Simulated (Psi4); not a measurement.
**BLYP/cc-pVTZ run of CO2 (carbon dioxide)**

What is the vertical ionisation energy of CO2 (carbon dioxide) at BLYP/cc-pVTZ? 

Program for the calculation: Psi4 1.11.

**Measured values to compare with.**

NIST CCCBDB quotes, for the gas: vertical ionisation energy 13.78 eV.

How close the calculation comes is told below.

### 1 Starting point

CO2 has 3 atoms, charge 0, and is taken as a singlet. As SMILES, `O=C=O`. The shape is that of a PBE0-D4/def2-TZVP optimisation.

Bond lengths: O1–C2 1.157 Å, C2–O3 1.157 Å. Angles: O1–C2–O3 180.0°.

### 2 Energy and forces at BLYP/cc-pVTZ

File job.dat:

```
memory 2.2 GB

molecule mol {
  0 1
  O      0.371620    -1.091900     0.088230
  C      0.000120     0.000050     0.000070
  O     -0.371750     1.091850    -0.088290
  symmetry c1
}

set globals {
  basis cc-pVTZ
  reference rks
  puream true
  e_convergence 1e-09
  d_convergence 1e-08
  scf_type pk
  dft_radial_points 99
  dft_spherical_points 590
}

E, wfn = gradient('blyp', return_wfn=True)
oeprop(wfn, 'MULLIKEN_CHARGES', 'QUADRUPOLE', 'MAYER_INDICES')
```

Launch:

```sh
psi4 job.dat job.out -n 1
```

job.out:

```text
[...]
  Running in c1 symmetry.
[...]
  Nuclear repulsion =   58.554711849314685
[...]
  Multiplicity = 1
[...]
  Nalpha       = 11
  Nbeta        = 11
[...]
    Number of basis functions: 90
[...]
   @RKS iter   1:  -188.45843181980803   -1.47311e-01   8.49310e-03 ADIIS/DIIS
[...]
   @RKS iter   9:  -188.64404281401340   -2.36980e-10   3.13070e-09 DIIS
[...]
    Orbital Energies [Eh]
    ---------------------
    Doubly Occupied:
       1A    -18.851974     2A    -18.851931     3A    -10.083761
       4A     -1.063835     5A     -1.028206     6A     -0.495955
       7A     -0.460957     8A     -0.460957     9A     -0.458162
      10A     -0.324949    11A     -0.324949
[...]
  @RKS Final Energy:  -188.64404281401340
   => Energetics <=
    Nuclear Repulsion Energy =             58.5547118493146854
    One-Electron Energy =                -373.3664625517136528
    Two-Electron Energy =                 148.7245472225305321
    DFT Exchange-Correlation Energy =     -22.5568393341449749
    Empirical Dispersion Energy =           0.0000000000000000
    VV10 Nonlocal Energy =                  0.0000000000000000
    Total Energy =                       -188.6440428140134031
[...]
  -Total Gradient:
     Atom            X                  Y                   Z
    ------   -----------------  -----------------  -----------------
       1       -0.011204016604     0.032950687648    -0.000000000000
       2        0.000040097672     0.000028641982    -0.000000000000
       3        0.011163935039    -0.032979324139     0.000000000000
[...]
 Multipole Moments:
 ------------------------------------------------------------------------------------
     Multipole            Electronic (a.u.)      Nuclear  (a.u.)        Total (a.u.)
 ------------------------------------------------------------------------------------
 L = 1.  Multiply by 2.5417464519 to convert [e a0] to [Debye]
 Dipole X            :          0.0001842           -0.0000006            0.0001837
 Dipole Y            :          0.0000788           -0.0000002            0.0000786
 Dipole Z            :          0.0000000           -0.0000000            0.0000000
 Magnitude           :                                                    0.0001998
 L = 2.  Multiply by 1.3450342976 to convert [e a0^2] to [Debye ang]
 Quadrupole XX       :        -19.1757637            7.8920049          -11.2837587
 Quadrupole XY       :         24.2249477          -23.2618525            0.9630952
[...]
  Mulliken Charges: (a.u.)
   Center  Symbol    Alpha    Beta     Spin     Total
       1     O     4.07941  4.07941  0.00000 -0.15883
       2     C     2.84118  2.84118  0.00000  0.31764
       3     O     4.07941  4.07941  0.00000 -0.15882
   Total alpha = 11.00000, Total beta = 11.00000, Total charge =  0.00000
  Mayer Bond Indices:
[...]
```

Wall time 29 s (1 thread of Intel Xeon at 2.50GHz (Skylake/Cascade Lake), shared host); peak memory 0.74 GiB.

### 3 The doublet cation, same level

File job.in:

```
memory 2200 MB

molecule {
  1 2
  O      0.70226002    -2.06339196     0.16673054
  C      0.00022677     0.00009449     0.00013228
  O     -0.70250569     2.06329747    -0.16684392
  units au
  symmetry c1
  no_reorient
  no_com
}

set {
  basis                cc-pVTZ
  reference            uks
  puream               true
  e_convergence        1e-09
  d_convergence        1e-08
  scf_type             pk
  dft_radial_points    99
  dft_spherical_points 590
  maxiter              100
}

E, wfn = gradient("blyp", return_wfn=True)
oeprop(wfn, "QUADRUPOLE", "MULLIKEN_CHARGES", "LOWDIN_CHARGES")
```

Launch:

```sh
psi4 -i job.in -o job.out -n 1
```

job.out (excerpt; [...] marks lines left out):

```text
[...]
  Running in c1 symmetry.
[...]
  Nuclear repulsion =   58.554711799711960
[...]
  Multiplicity = 2
[...]
  Nalpha       = 11
  Nbeta        = 10
[...]
    Number of basis functions: 90
[...]
   @UKS iter   1:  -188.10234967922457    2.08771e-01   4.30214e-03 ADIIS/DIIS
[...]
   @UKS iter  11:  -188.14770834896132   -4.12115e-12   4.38683e-09 DIIS
[...]
   @S^2 Observed:                7.605234014E-01
[...]
  @UKS Final Energy:  -188.14770834896132
   => Energetics <=
    Nuclear Repulsion Energy =             58.5547117997119599
    One-Electron Energy =                -364.9224967538151532
    Two-Electron Energy =                 140.3780808983660222
    DFT Exchange-Correlation Energy =     -22.1580042932241525
    Empirical Dispersion Energy =           0.0000000000000000
    VV10 Nonlocal Energy =                  0.0000000000000000
    Total Energy =                       -188.1477083489613165
[...]
  -Total Gradient:
     Atom            X                  Y                   Z
    ------   -----------------  -----------------  -----------------
       1       -0.018104238196     0.053167633478    -0.004300468885
       2        0.000006841338     0.000011969965     0.000004531612
       3        0.018097408309    -0.053179599011     0.004295943443
[...]
 Multipole Moments:
 ------------------------------------------------------------------------------------
     Multipole            Electronic (a.u.)      Nuclear  (a.u.)        Total (a.u.)
 ------------------------------------------------------------------------------------
 L = 1.  Multiply by 2.5417464519 to convert [e a0] to [Debye]
 Dipole X            :          0.0008021           -0.0006047            0.0001973
 Dipole Y            :          0.0002629           -0.0001890            0.0000739
 Dipole Z            :          0.0002290           -0.0001134            0.0001156
 Magnitude           :                                                    0.0002404
 L = 2.  Multiply by 1.3450342976 to convert [e a0^2] to [Debye ang]
 Quadrupole XX       :        -16.8634631            7.8934673           -8.9699958
 Quadrupole XY       :         22.9629098          -23.1881270           -0.2252172
[...]
  Mulliken Charges: (a.u.)
   Center  Symbol    Alpha    Beta     Spin     Total
[...]
```

Wall time 29 s (1 thread of Intel Xeon at 2.50GHz (Skylake/Cascade Lake), shared host); peak memory 0.74 GiB.

### 4 Outcome

At BLYP/cc-pVTZ:

| quantity | value |
| --- | --- |
| singlet CO2: total energy | -188.64404 Eh |
| singlet CO2: dipole moment | 0.00 D |
| singlet CO2: HOMO energy | -8.84 eV |
| singlet CO2: LUMO energy | 0.01 eV |
| singlet CO2: HOMO–LUMO gap | 8.85 eV |
| singlet CO2: largest force on an atom | 1.790 eV/Å |
| doublet cation: total energy | -188.14771 Eh |
| doublet cation: HOMO energy (highest over α and β) | -18.64 eV |
| doublet cation: LUMO energy (lowest over α and β) | -18.19 eV |
| doublet cation: ⟨S²⟩ | 0.761 |
| doublet cation: largest force on an atom | 2.897 eV/Å |
| vertical ionisation energy (to the doublet cation) | 13.506 eV |

In words: The vertical ionisation energy comes to 13.51 eV (311 kcal/mol). The largest force (singlet CO2) is 1.79 eV/Å: the shape isn't a stationary point for this species at this level. The negative HOMO energy of the first species, 8.84 eV, lies 4.66 eV below that difference. The measured vertical value is 13.78 eV (NIST CCCBDB): this level is 0.27 eV (2.0 %) too low. Mulliken charges (singlet CO2) run from -0.16 on O1 to +0.32 on C2; they depend strongly on the basis. Mulliken charges (doublet cation) run from +0.25 on O1 to +0.50 on C2.
